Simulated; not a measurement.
For rock-salt ScN, PBEsol (PAW) gives:

- equilibrium lattice constant a = 4.466 Å
- bulk modulus B0 = 213 GPa
- band gap at the measured cell = 0.00 eV

### Question
What does Hartree–Fock (PAW) give for the same quantities?

### Answer

- lattice constant a: 4.562 Å (increases by 2.1 %)
- bulk modulus: 218 GPa (rises by 2.3 %)
- band gap at the measured cell: 7.97 eV (rises by 7.97 eV)

For comparison: lattice constant a 4.501 Å (measured, room temperature, not corrected to a static lattice, our sources range from 4.500 to 4.520; as tabulated in Ekuma et al. (2012), arXiv:1206.4277); band gap 0.9 ± 0.1 eV (measured, temperature not stated, not corrected to a static lattice, indirect Γ-X, our sources range from 0.90 to 1.30; as tabulated in Qteish et al. (2006), arXiv:cond-mat/0611435).

Changes are worked out from the printed values.

Unless a cell is named, each level is at its own relaxed cell (PBEsol 11.13, Hartree–Fock 11.87 Å³/atom).

A gap of zero means that the bands touch or overlap. Density-functional gaps are differences of (generalised) Kohn–Sham levels.

The program's density-functional and Hartree–Fock values are scalar-relativistic unless marked +SOC, with PAW data made under PBE.
